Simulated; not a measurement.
With the unnamed program at the PBEsol level (PAW), NaI in the rock salt structure (Fm-3m) relaxes to a = 6.403 Å. Na has 6 nearest neighbours from 3.20 Å (octahedral); I has 6 nearest neighbours from 3.20 Å (octahedral). Its formation energy from the elements is -1.26 eV/atom, with no fitted shifts.

It is gapped at this level: 3.59 eV (direct). The valence maximum lies at Γ and the conduction minimum at Γ. HSE06 on the same cell gives 4.77 eV. Gap from PBEsol with spin–orbit coupling: 3.25 eV. Electrons at the band edge weigh 0.26 mₑ (isotropic).

An equation-of-state fit gives a bulk modulus of 170 kbar. The relaxed-ion elastic constants in GPa are C11 = 36.0, C12 = 7.6, C44 = 6.8. The elastic constants imply a Debye temperature near 161 K. Perturbation theory gives ε∞ = 3.48. Born charges are Na +1.18, I -1.18 e.

Measured, for comparison: gap (eV) 5.90 [temperature not stated; as given in arXiv:2211.14644] against 3.59 (3.25 with spin–orbit coupling); HSE06 4.77; a (Å) 6.409 [0 K or low temperature; as given in Klaus Doll, Hermann Stoll, Physical review. B, Condensed matter (1998), arXiv:cond-mat/9801031] against 6.403; B₀ (GPa) 17.9 [0 K or low temperature; 4 K; as given in Klaus Doll, Hermann Stoll, Physical review. B, Condensed matter (1998), arXiv:cond-mat/9801031] against 17.0. The calculation is for a static lattice.

The cell was relaxed with PBEsol under the symmetry of its start. The references are the lowest solids computed at this level, not always the standard phases. Scalar-relativistic: spin–orbit coupling is off unless named, which matters more the heavier the elements.

Potentials: the later of the program's two PAW sets.
